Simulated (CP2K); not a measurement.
**C5H6 (2-methyl-1-buten-3-yne) at PM6**

Aim: the vertical ionisation energy of C5H6 (2-methyl-1-buten-3-yne) at PM6, from 2 runs. 

The calculation is run with CP2K 2026.2.

**What was measured.**

NIST CCCBDB quotes, for the gas: dipole moment 0.51 D.

The runs below are set against these values where they give the same quantity.

## Step 1: Starting point

C5H6: 11 atoms, total charge 0, spin state singlet. SMILES: `C#CC(=C)C`. The coordinates come from a PBE0-D4/def2-TZVP relaxation.

Bond lengths: C1–C2 1.203 Å, C2–C3 1.426 Å, C3–C4 1.335 Å, C3–C5 1.500 Å, C1–H6 1.064 Å, C4–H7 1.084 Å, C4–H8 1.082 Å, C5–H9 1.093 Å, C5–H10 1.093 Å, C5–H11 1.090 Å. Some angles: C1–C2–C3 177.6°, C2–C3–C4 120.8°, C2–C3–C5 116.1°, C4–C3–C5 123.1°, C2–C1–H6 179.2°, C3–C4–H7 120.7°, C3–C4–H8 121.4°, C3–C5–H9 110.6°, C3–C5–H10 110.6°, C3–C5–H11 110.8°.

## Step 2: The energy at PM6

The input, run.inp:

```
&GLOBAL
   PROJECT_NAME run
   RUN_TYPE ENERGY
   PRINT_LEVEL MEDIUM
&END GLOBAL

&FORCE_EVAL
   METHOD QS
   &DFT
      &QS
         METHOD PM6
         EPS_DEFAULT 1.0E-10
         &SE
            &COULOMB
               CUTOFF [angstrom] 50
               RC_RANGE [angstrom] 0
            &END COULOMB
            &EXCHANGE
               CUTOFF [angstrom] 50
               RC_RANGE [angstrom] 0
            &END EXCHANGE
         &END SE
      &END QS
      &POISSON
         PERIODIC NONE
         POISSON_SOLVER ANALYTIC
      &END POISSON
      &SCF
         SCF_GUESS ATOMIC
         EPS_SCF 1.0E-06
         MAX_SCF 30
         &OT
            MINIMIZER CG
            PRECONDITIONER FULL_ALL
         &END OT
         &OUTER_SCF
            EPS_SCF 1.0E-06
            MAX_SCF 5
         &END OUTER_SCF
      &END SCF
      # extra output
      &PRINT
         &MOMENTS
            PERIODIC F
            REFERENCE COM
            MAX_MOMENT 1
         &END MOMENTS
         &MO_CUBES
            NLUMO 1
            NHOMO -1
            WRITE_CUBE F
         &END MO_CUBES
         &HIRSHFELD OFF
         &END HIRSHFELD
      &END PRINT
   &END DFT
   &SUBSYS
      &CELL
         ABC 19.7 20.7 18.5
         PERIODIC NONE
      &END CELL
      &COORD
         C     -1.345100     1.765600     1.023600
         C     -0.786700     0.836000     0.502900
         C     -0.073000    -0.237900    -0.105500
         C     -0.718400    -1.309500    -0.570900
         C      1.416500    -0.080200    -0.182900
         H     -1.852900     2.580700     1.482100
         H     -0.174900    -2.125300    -1.033200
         H     -1.795300    -1.393800    -0.500600
         H      1.842600     0.040200     0.816500
         H      1.678700     0.815000    -0.752400
         H      1.874100    -0.947800    -0.659100
      &END COORD
      &TOPOLOGY
         &CENTER_COORDINATES
         &END CENTER_COORDINATES
      &END TOPOLOGY
   &END SUBSYS
&END FORCE_EVAL
```

Started as:

```bash
OMP_NUM_THREADS=1 cp2k.psmp run.inp > run.out
```

What it wrote:

```text
CP2K| version string:                                       CP2K version 2026.2
[...]
 GLOBAL| Method name                                                        CP2K
[...]
 GLOBAL| Run type                                                         ENERGY
[...]
                             - Atoms:                                         11
[...]
                             - Spherical basis functions:                     26
[...]
 Number of electrons:                                                         26
[...]
     1 OT CG       0.15E+00    0.0     0.36640897       -19.1741017618 -1.92E+01
[...]
     8 OT CG       0.47E+00    0.0     0.00000042       -25.4305165921 -2.04E-10
  *** SCF run converged in     8 steps ***
  Core-core repulsion energy [eV]:                           1792.05655259114064
  Core Hamiltonian energy [eV]:                             -1101.34027835704433
  Two-electron integral energy [eV]:                        -2765.43164578456799
  Electronic energy [eV]:                                   -2484.05610124932855
  Total energy [eV]:                                         -691.99954865818745
  Atomic reference energy [eV]:                               694.09824221212568
  Heat of formation [kcal/mol]:                                48.39702691957888
[...]
 SE_DIPOLE| Moment [Debye]         -0.69407907      -0.09135187       0.02741904
 SE_DIPOLE| Derivative [a.u.]       0.00000000       0.00000000       0.00000000
 *** WARNING in qs_scf_post_se.F:140 :: Printing of MO cube files not ***
 *** implemented for Semi-Empirical method.                           ***
 ENERGY| Total FORCE_EVAL ( QS ) energy [hartree]            -25.430516592101121
[...]
```

It took 0.54 s on 1 thread of Arm Neoverse V2, shared host.

## Step 3: The doublet cation at the same level

The input, job.inp:

```
&GLOBAL
    PROJECT_NAME job
    RUN_TYPE ENERGY
    PRINT_LEVEL MEDIUM
&END GLOBAL

&FORCE_EVAL
    METHOD Quickstep
    &DFT
        CHARGE 1
        MULTIPLICITY 2
        UKS T
        &QS
            METHOD PM6
            EPS_DEFAULT 1.0E-10
            &SE
                &COULOMB
                    CUTOFF [angstrom] 50
                    RC_RANGE [angstrom] 0
                &END COULOMB
                &EXCHANGE
                    CUTOFF [angstrom] 50
                    RC_RANGE [angstrom] 0
                &END EXCHANGE
            &END SE
        &END QS
        &POISSON
            PERIODIC NONE
            POISSON_SOLVER ANALYTIC
        &END POISSON
        &SCF
            SCF_GUESS ATOMIC
            EPS_SCF 1.0E-06
            MAX_SCF 30
            &OT ON
                MINIMIZER CG
                PRECONDITIONER FULL_ALL
            &END OT
            &OUTER_SCF
                EPS_SCF 1.0E-06
                MAX_SCF 5
            &END OUTER_SCF
        &END SCF
        &PRINT
            &MOMENTS
                PERIODIC F
                REFERENCE COM
                MAX_MOMENT 1
            &END MOMENTS
            &MO_CUBES
                NLUMO 1
                NHOMO -1
                WRITE_CUBE F
            &END MO_CUBES
            &HIRSHFELD OFF
            &END HIRSHFELD
        &END PRINT
    &END DFT
    &SUBSYS
        &CELL
            ABC [angstrom] 19.7 20.7 18.5
            PERIODIC NONE
        &END CELL
        &COORD
            C     -1.345100     1.765600     1.023600
            C     -0.786700     0.836000     0.502900
            C     -0.073000    -0.237900    -0.105500
            C     -0.718400    -1.309500    -0.570900
            C      1.416500    -0.080200    -0.182900
            H     -1.852900     2.580700     1.482100
            H     -0.174900    -2.125300    -1.033200
            H     -1.795300    -1.393800    -0.500600
            H      1.842600     0.040200     0.816500
            H      1.678700     0.815000    -0.752400
            H      1.874100    -0.947800    -0.659100
        &END COORD
        &TOPOLOGY
            &CENTER_COORDINATES
            &END CENTER_COORDINATES
        &END TOPOLOGY
    &END SUBSYS
&END FORCE_EVAL
```

Started as:

```bash
OMP_NUM_THREADS=1 cp2k.psmp job.inp > job.out
```

What it wrote:

```text
CP2K| version string:                                       CP2K version 2026.2
[...]
 GLOBAL| Method name                                                        CP2K
[...]
 GLOBAL| Run type                                                         ENERGY
[...]
                             - Atoms:                                         11
[...]
                             - Spherical basis functions:                     26
[...]
 Number of electrons:                                                         13
[...]
     1 OT CG       0.15E+00    0.0     0.18797664       -18.9326658022 -1.89E+01
[...]
    13 OT CG       0.87E+00    0.0     0.00000052       -25.0911389597 -4.95E-10
  *** SCF run converged in    13 steps ***
  Core-core repulsion energy [eV]:                           1792.05655259114064
  Core Hamiltonian energy [eV]:                             -1069.59244024190980
  Two-electron integral energy [eV]:                        -2810.45745196063581
  Electronic energy [eV]:                                   -2474.82116622222793
  Total energy [eV]:                                         -682.76461363108695
  Atomic reference energy [eV]:                               694.09824221212568
  Heat of formation [kcal/mol]:                               261.35970470950275
[...]
 SE_DIPOLE| Moment [Debye]          0.62231424       0.43249150       0.15037724
 SE_DIPOLE| Derivative [a.u.]       0.00000000       0.00000000       0.00000000
 *** WARNING in qs_scf_post_se.F:140 :: Printing of MO cube files not ***
 *** implemented for Semi-Empirical method.                           ***
 ENERGY| Total FORCE_EVAL ( QS ) energy [hartree]            -25.091138959718215
[...]
```

It took 0.97 s on 1 thread of Arm Neoverse V2, shared host.

## Step 4: Summary of results

Level: PM6.

| quantity | value |
| --- | --- |
| singlet C5H6: total energy | -25.43052 Eh |
| singlet C5H6: dipole moment | 0.70 D |
| singlet C5H6: heat of formation | 48.4 kcal/mol |
| doublet cation: total energy | -25.09114 Eh |
| doublet cation: heat of formation | 261.4 kcal/mol |
| vertical ionisation energy (to the doublet cation) | 9.235 eV |

What this shows: Removing an electron at fixed nuclei costs 9.23 eV (213 kcal/mol). The measured dipole moment is 0.51 D (NIST CCCBDB); the computed value is 0.19 D (37 %) too high.
